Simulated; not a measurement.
# AlH4 (doublet): wB97M-V, HSE06 over a scan of the distance H2–H3, 6-31G

Aim: run AlH4 (doublet) with these functionals over a scan of the distance H2–H3, and hold them against the top wave-function level at the same points.

Method: 6-31G, all electrons in the functionals; program: unnamed code, Gaussian basis.

Plan: wB97M-V, HSE06, at 0.604 Å; 0.698 Å; 0.766 Å; 0.846 Å; 0.944 Å; 1.046 Å; 1.232 Å; 1.391 Å; 1.722 Å; 2.077 Å; 2.562 Å.

27 further runs of the same task are left out: 8 for a known fault of the program, 4 for a mislabelled method, 10 that didn't finish, 5 set aside as unsound or not needed.

### Step 1. The geometry

The geometry derives from a PBE0/def2-TZVP stationary point (not a proven minimum). One bond is set to the value named and the two fragments are kept rigid.

5 atoms, charge 0, spin multiplicity 2.

Atoms are counted from 1 here; the program's logs count them from 0.

Bond lengths: Al1–H4 1.595 Å, Al1–H5 1.595 Å, H2–H3 0.766 Å. Angles: H4–Al1–H5 120.0°.

No dispersion term is added; wB97M-V holds VV10 nonlocal correlation. HSE06 is the plane-wave form.

The geometry shown and the zero of energy belong to the point 0.766 Å. The yardstick, FCI, and other wave-function levels (R restricted, U unrestricted, valence and pair active spaces) come from earlier runs.

### Step 2. wB97M-V, 0.604 Å

File in.yaml:

```yaml
crystal:
  periodic: [false, false, false]
  atoms:
    - {symbol: Al, position_ang: [-0.065141, 0.000073, -0.132971]}
    - {symbol: H, position_ang: [0.443448, 0.001728, 1.985569]}
    - {symbol: H, position_ang: [-0.160049, -0.006711, 1.962413]}
    - {symbol: H, position_ang: [0.728027, 1.383236, -0.189000]}
    - {symbol: H, position_ang: [0.732338, -1.380203, -0.199493]}
basis:
  gaussian: {orbitals: 6-31G}
magnetization: {spin_polarized: true, initial_magnetization: 1}
hamiltonian: {xc: {name: wB97M-V}}
output: {forces: true, orbitals: {seedname: orbitals}}
```

On the command line:

```sh
$ dft run in.yaml --threads 1 --pin off --events-out ev --progress --plain --max-ram 2393MiB
```

What it wrote:

```text
Functional definition: wB97M-V
  name "wB97M-V"
  cite "Mardirossian & Head-Gordon, J. Chem. Phys. 144, 214110 (2016) doi:10.1063/1.4952647"
  cite "Becke, J. Chem. Phys. 107, 8554 (1997) doi:10.1063/1.475007"
  cite "Vydrov & Van Voorhis, J. Chem. Phys. 133, 244103 (2010) doi:10.1063/1.3521275"
  # Of w^i u^j: cxij and so on, Table III.
  parameter omega = 0.3/bohr
  parameter cx = 0.15
  parameter cx01 = 1.007
  parameter cx10 = 0.259
  parameter css00 = 0.443
  parameter css04 = -1.437
  parameter css10 = -4.535
  parameter css20 = -3.390
  parameter css43 = 4.278
  parameter cos00 = 1.000
  parameter cos10 = 1.358
  parameter cos20 = 2.924
  parameter cos21 = -8.812
  parameter cos60 = -1.390
  parameter cos61 = 9.142
  parameter b = 6.0
  parameter c = 0.01
  gx(w, u) = 1 - cx + cx01*u + cx10*w
  gss(w, u) = css00 + css04*u^4 + css10*w + css20*w^2 + css43*w^4*u^3
  gos(w, u) = cos00 + cos10*w + (cos20 + cos21*u)*w^2 + (cos60 + cos61*u)*w^6
  exchange = spin_sum(e_x_unif_sr(omega)*gx(b97_w, b97_u_x)) + cx*exact_x_sr(omega) + exact_x_lr(omega)
  correlation = spin_sum(e_c_pw_mod_same_spin*gss(b97_w, b97_u_same))
      + integral(e_c_pw_mod_opposite_spin*gos(b97_w_opposite, b97_u_opposite)) + vv10(b, c)
266 factors; integrals over basis functions are off by at most 1.3e-3 eV
121 factors; integrals over basis functions are off by at most 7.2e-6 eV
mean field evaluation 1: about -6656.4319 eV, gradient 5.1e0 eV
mean field evaluation 2: about -6656.7465 eV, gradient 1.3e0 eV
mean field evaluation 4: about -6656.8213 eV, gradient 5.6e-1 eV
mean field evaluation 8: about -6656.8307 eV, gradient 1.0e-2 eV
mean field evaluation 16: about -6656.8307 eV, gradient 2.9e-5 eV
mean field -6656.83074109 eV, -244.6340175730 hartree, gradient 2.9e-5 eV, S^2 0.750312; 0 other end points of the search recorded, 0 dependent functions left out
the calculation of the forces begins
reference -6656.83078436 eV, -244.6340191631 hartree; 9, 8 occupied and 12, 13 virtual orbitals, 266 factors
Total energy: -6656.83078436 eV, -244.6340191631 hartree
Atom 0 at    -0.065141     0.000073    -0.132971 Å, force    -0.319325     0.001532    -0.513468 eV/Å
Atom 1 at     0.443448     0.001728     1.985569 Å, force     8.532270     0.117645     0.553255 eV/Å
Atom 2 at    -0.160049    -0.006711     1.962413 Å, force    -8.470958    -0.119919    -0.067961 eV/Å
Atom 3 at     0.728027     1.383236    -0.189000 Å, force     0.128706     0.156739     0.013413 eV/Å
Atom 4 at     0.732338    -1.380203    -0.199493 Å, force     0.129307    -0.155998     0.014761 eV/Å
Dipole moment:    -0.078078    -0.000665     0.211772 e Å
```

It took 4.5 s on 1 thread of Arm Neoverse V1, shared host.

From the report: ⟨S²⟩ of the determinant 0.750 (pure doublet: 0.75).

### Step 3. wB97M-V, 0.698 Å

File in.yaml:

```yaml
crystal:
  periodic: [false, false, false]
  atoms:
    - {symbol: Al, position_ang: [-0.062089, 0.000116, -0.132854]}
    - {symbol: H, position_ang: [0.446500, 0.001771, 1.985686]}
    - {symbol: H, position_ang: [-0.250918, -0.007981, 1.958927]}
    - {symbol: H, position_ang: [0.731079, 1.383279, -0.188883]}
    - {symbol: H, position_ang: [0.735390, -1.380160, -0.199376]}
basis:
  gaussian: {orbitals: 6-31G}
magnetization: {spin_polarized: true, initial_magnetization: 1}
hamiltonian: {xc: {name: wB97M-V}}
output: {orbitals: {seedname: orbitals}}
```

The command is unchanged.

What it wrote, shortened:

```text
Functional definition: wB97M-V
  name "wB97M-V"
  cite "Mardirossian & Head-Gordon, J. Chem. Phys. 144, 214110 (2016) doi:10.1063/1.4952647"
  cite "Becke, J. Chem. Phys. 107, 8554 (1997) doi:10.1063/1.475007"
  cite "Vydrov & Van Voorhis, J. Chem. Phys. 133, 244103 (2010) doi:10.1063/1.3521275"
  # Of w^i u^j: cxij and so on, Table III.
[...]
  gx(w, u) = 1 - cx + cx01*u + cx10*w
[...]
266 factors; integrals over basis functions are off by at most 1.2e-3 eV
121 factors; integrals over basis functions are off by at most 7.0e-6 eV
[...]
mean field -6657.30466012 eV, -244.6514337761 hartree, gradient 3.6e-5 eV, S^2 0.750315; 0 other end points of the search recorded, 0 dependent functions left out
reference -6657.30470349 eV, -244.6514353700 hartree; 9, 8 occupied and 12, 13 virtual orbitals, 266 factors
Total energy: -6657.30470349 eV, -244.6514353700 hartree
```

It took 4 s on 1 thread of Arm Neoverse V1, shared host.

From the report: ⟨S²⟩ of the determinant 0.750 (pure doublet: 0.75).

### Step 4. wB97M-V, 0.766 Å

File in.yaml:

```yaml
crystal:
  periodic: [false, false, false]
  atoms:
    - {symbol: Al, position_ang: [-0.059867, 0.000147, -0.132768]}
    - {symbol: H, position_ang: [0.448722, 0.001802, 1.985772]}
    - {symbol: H, position_ang: [-0.317066, -0.008906, 1.956389]}
    - {symbol: H, position_ang: [0.733301, 1.383310, -0.188797]}
    - {symbol: H, position_ang: [0.737612, -1.380129, -0.199290]}
basis:
  gaussian: {orbitals: 6-31G}
magnetization: {spin_polarized: true, initial_magnetization: 1}
hamiltonian: {xc: {name: wB97M-V}}
output: {orbitals: {seedname: orbitals}}
```

Launched as before.

What it wrote, shortened:

```text
Functional definition: wB97M-V
  name "wB97M-V"
  cite "Mardirossian & Head-Gordon, J. Chem. Phys. 144, 214110 (2016) doi:10.1063/1.4952647"
  cite "Becke, J. Chem. Phys. 107, 8554 (1997) doi:10.1063/1.475007"
  cite "Vydrov & Van Voorhis, J. Chem. Phys. 133, 244103 (2010) doi:10.1063/1.3521275"
  # Of w^i u^j: cxij and so on, Table III.
[...]
  gx(w, u) = 1 - cx + cx01*u + cx10*w
[...]
266 factors; integrals over basis functions are off by at most 1.1e-3 eV
121 factors; integrals over basis functions are off by at most 6.9e-6 eV
[...]
mean field -6657.36426702 eV, -244.6536242895 hartree, gradient 4.7e-5 eV, S^2 0.750331; 0 other end points of the search recorded, 0 dependent functions left out
reference -6657.36431048 eV, -244.6536258865 hartree; 9, 8 occupied and 12, 13 virtual orbitals, 266 factors
Total energy: -6657.36431048 eV, -244.6536258865 hartree
```

It took 4.1 s on 1 thread of Arm Neoverse V1, shared host.

From the report: ⟨S²⟩ of the determinant 0.750 (pure doublet: 0.75).

### Step 5. wB97M-V, 0.846 Å

File in.yaml:

```yaml
crystal:
  periodic: [false, false, false]
  atoms:
    - {symbol: Al, position_ang: [-0.057283, 0.000183, -0.132669]}
    - {symbol: H, position_ang: [0.451306, 0.001838, 1.985871]}
    - {symbol: H, position_ang: [-0.393989, -0.009982, 1.953437]}
    - {symbol: H, position_ang: [0.735885, 1.383346, -0.188698]}
    - {symbol: H, position_ang: [0.740196, -1.380093, -0.199191]}
basis:
  gaussian: {orbitals: 6-31G}
magnetization: {spin_polarized: true, initial_magnetization: 1}
hamiltonian: {xc: {name: wB97M-V}}
output: {forces: true, orbitals: {seedname: orbitals}}
```

The command is unchanged.

What it wrote:

```text
Functional definition: wB97M-V
  name "wB97M-V"
  cite "Mardirossian & Head-Gordon, J. Chem. Phys. 144, 214110 (2016) doi:10.1063/1.4952647"
  cite "Becke, J. Chem. Phys. 107, 8554 (1997) doi:10.1063/1.475007"
  cite "Vydrov & Van Voorhis, J. Chem. Phys. 133, 244103 (2010) doi:10.1063/1.3521275"
  # Of w^i u^j: cxij and so on, Table III.
  parameter omega = 0.3/bohr
  parameter cx = 0.15
  parameter cx01 = 1.007
  parameter cx10 = 0.259
  parameter css00 = 0.443
  parameter css04 = -1.437
  parameter css10 = -4.535
  parameter css20 = -3.390
  parameter css43 = 4.278
  parameter cos00 = 1.000
  parameter cos10 = 1.358
  parameter cos20 = 2.924
  parameter cos21 = -8.812
  parameter cos60 = -1.390
  parameter cos61 = 9.142
  parameter b = 6.0
  parameter c = 0.01
  gx(w, u) = 1 - cx + cx01*u + cx10*w
  gss(w, u) = css00 + css04*u^4 + css10*w + css20*w^2 + css43*w^4*u^3
  gos(w, u) = cos00 + cos10*w + (cos20 + cos21*u)*w^2 + (cos60 + cos61*u)*w^6
  exchange = spin_sum(e_x_unif_sr(omega)*gx(b97_w, b97_u_x)) + cx*exact_x_sr(omega) + exact_x_lr(omega)
  correlation = spin_sum(e_c_pw_mod_same_spin*gss(b97_w, b97_u_same))
      + integral(e_c_pw_mod_opposite_spin*gos(b97_w_opposite, b97_u_opposite)) + vv10(b, c)
266 factors; integrals over basis functions are off by at most 9.8e-4 eV
121 factors; integrals over basis functions are off by at most 6.7e-6 eV
mean field evaluation 1: about -6656.8637 eV, gradient 5.3e0 eV
mean field evaluation 2: about -6657.1957 eV, gradient 1.3e0 eV
mean field evaluation 4: about -6657.2513 eV, gradient 5.3e-1 eV
mean field evaluation 8: about -6657.2601 eV, gradient 1.1e-2 eV
mean field evaluation 16: about -6657.2601 eV, gradient 5.8e-5 eV
mean field -6657.26008166 eV, -244.6497955480 hartree, gradient 5.8e-5 eV, S^2 0.750379; 0 other end points of the search recorded, 0 dependent functions left out
the calculation of the forces begins
reference -6657.26012523 eV, -244.6497971491 hartree; 9, 8 occupied and 12, 13 virtual orbitals, 266 factors
Total energy: -6657.26012523 eV, -244.6497971491 hartree
Atom 0 at    -0.057283     0.000183    -0.132669 Å, force    -0.212219    -0.000446    -0.300477 eV/Å
Atom 1 at     0.451306     0.001838     1.985871 Å, force    -2.059968    -0.030907     0.133972 eV/Å
Atom 2 at    -0.393989    -0.009982     1.953437 Å, force     2.117946     0.030543     0.137683 eV/Å
Atom 3 at     0.735885     1.383346    -0.188698 Å, force     0.076660     0.146417     0.014721 eV/Å
Atom 4 at     0.740196    -1.380093    -0.199191 Å, force     0.077581    -0.145607     0.014101 eV/Å
Dipole moment:    -0.102614    -0.000606     0.210942 e Å
```

It took 4.2 s on 1 thread of Arm Neoverse V1, shared host.

From the report: ⟨S²⟩ of the determinant 0.750 (pure doublet: 0.75).

From 0.766 Å: +10.1 kJ/mol.

### Step 6. wB97M-V, 0.944 Å

File in.yaml:

```yaml
crystal:
  periodic: [false, false, false]
  atoms:
    - {symbol: Al, position_ang: [-0.054100, 0.000227, -0.132547]}
    - {symbol: H, position_ang: [0.454489, 0.001882, 1.985993]}
    - {symbol: H, position_ang: [-0.488725, -0.011307, 1.949802]}
    - {symbol: H, position_ang: [0.739068, 1.383390, -0.188576]}
    - {symbol: H, position_ang: [0.743379, -1.380049, -0.199069]}
basis:
  gaussian: {orbitals: 6-31G}
magnetization: {spin_polarized: true, initial_magnetization: 1}
hamiltonian: {xc: {name: wB97M-V}}
output: {orbitals: {seedname: orbitals}}
```

The command is unchanged.

What it wrote, shortened:

```text
Functional definition: wB97M-V
  name "wB97M-V"
  cite "Mardirossian & Head-Gordon, J. Chem. Phys. 144, 214110 (2016) doi:10.1063/1.4952647"
  cite "Becke, J. Chem. Phys. 107, 8554 (1997) doi:10.1063/1.475007"
  cite "Vydrov & Van Voorhis, J. Chem. Phys. 133, 244103 (2010) doi:10.1063/1.3521275"
  # Of w^i u^j: cxij and so on, Table III.
[...]
  gx(w, u) = 1 - cx + cx01*u + cx10*w
[...]
266 factors; integrals over basis functions are off by at most 8.4e-4 eV
121 factors; integrals over basis functions are off by at most 6.6e-6 eV
[...]
mean field -6656.99042455 eV, -244.6398858320 hartree, gradient 7.6e-5 eV, S^2 0.750530; 0 other end points of the search recorded, 0 dependent functions left out
reference -6656.99046826 eV, -244.6398874384 hartree; 9, 8 occupied and 12, 13 virtual orbitals, 266 factors
Total energy: -6656.99046826 eV, -244.6398874384 hartree
```

It took 3.7 s on 1 thread of Arm Neoverse V1, shared host.

From the report: ⟨S²⟩ of the determinant 0.751 (pure doublet: 0.75).

From 0.766 Å: +36.1 kJ/mol.

### Step 7. wB97M-V, 1.046 Å

File in.yaml:

```yaml
crystal:
  periodic: [false, false, false]
  atoms:
    - {symbol: Al, position_ang: [-0.050788, 0.000274, -0.132420]}
    - {symbol: H, position_ang: [0.457801, 0.001929, 1.986120]}
    - {symbol: H, position_ang: [-0.587328, -0.012685, 1.946019]}
    - {symbol: H, position_ang: [0.742380, 1.383437, -0.188449]}
    - {symbol: H, position_ang: [0.746691, -1.380002, -0.198942]}
basis:
  gaussian: {orbitals: 6-31G}
magnetization: {spin_polarized: true, initial_magnetization: 1}
hamiltonian: {xc: {name: wB97M-V}}
output: {orbitals: {seedname: orbitals}}
```

The command is unchanged.

What it wrote, shortened:

```text
Functional definition: wB97M-V
  name "wB97M-V"
  cite "Mardirossian & Head-Gordon, J. Chem. Phys. 144, 214110 (2016) doi:10.1063/1.4952647"
  cite "Becke, J. Chem. Phys. 107, 8554 (1997) doi:10.1063/1.475007"
  cite "Vydrov & Van Voorhis, J. Chem. Phys. 133, 244103 (2010) doi:10.1063/1.3521275"
  # Of w^i u^j: cxij and so on, Table III.
[...]
  gx(w, u) = 1 - cx + cx01*u + cx10*w
[...]
266 factors; integrals over basis functions are off by at most 7.7e-4 eV
121 factors; integrals over basis functions are off by at most 6.5e-6 eV
[...]
mean field -6656.63789604 eV, -244.6269306482 hartree, gradient 9.8e-6 eV, S^2 0.750900; 0 other end points of the search recorded, 0 dependent functions left out
reference -6656.63793991 eV, -244.6269322605 hartree; 9, 8 occupied and 12, 13 virtual orbitals, 266 factors
Total energy: -6656.63793991 eV, -244.6269322605 hartree
```

It took 4.1 s on 1 thread of Arm Neoverse V1, shared host.

From the report: ⟨S²⟩ of the determinant 0.751 (pure doublet: 0.75).

From 0.766 Å: +70.1 kJ/mol.

### Step 8. wB97M-V, 1.232 Å

File in.yaml:

```yaml
crystal:
  periodic: [false, false, false]
  atoms:
    - {symbol: Al, position_ang: [-0.044748, 0.000358, -0.132188]}
    - {symbol: H, position_ang: [0.463841, 0.002013, 1.986352]}
    - {symbol: H, position_ang: [-0.767133, -0.015200, 1.939120]}
    - {symbol: H, position_ang: [0.748420, 1.383521, -0.188217]}
    - {symbol: H, position_ang: [0.752731, -1.379918, -0.198710]}
basis:
  gaussian: {orbitals: 6-31G}
magnetization: {spin_polarized: true, initial_magnetization: 1}
hamiltonian: {xc: {name: wB97M-V}}
output: {orbitals: {seedname: orbitals}}
```

Same command.

What it wrote, shortened:

```text
Functional definition: wB97M-V
  name "wB97M-V"
  cite "Mardirossian & Head-Gordon, J. Chem. Phys. 144, 214110 (2016) doi:10.1063/1.4952647"
  cite "Becke, J. Chem. Phys. 107, 8554 (1997) doi:10.1063/1.475007"
  cite "Vydrov & Van Voorhis, J. Chem. Phys. 133, 244103 (2010) doi:10.1063/1.3521275"
  # Of w^i u^j: cxij and so on, Table III.
[...]
  gx(w, u) = 1 - cx + cx01*u + cx10*w
[...]
266 factors; integrals over basis functions are off by at most 7.4e-4 eV
121 factors; integrals over basis functions are off by at most 6.6e-6 eV
[...]
mean field -6655.98661528 eV, -244.6029965217 hartree, gradient 8.0e-6 eV, S^2 0.752668; 0 other end points of the search recorded, 0 dependent functions left out
reference -6655.98665949 eV, -244.6029981463 hartree; 9, 8 occupied and 12, 13 virtual orbitals, 266 factors
Total energy: -6655.98665949 eV, -244.6029981463 hartree
```

It took 4.1 s on 1 thread of Arm Neoverse V1, shared host.

From the report: ⟨S²⟩ of the determinant 0.753 (pure doublet: 0.75).

From 0.766 Å: +132.9 kJ/mol.

[end of part 1 of 3]
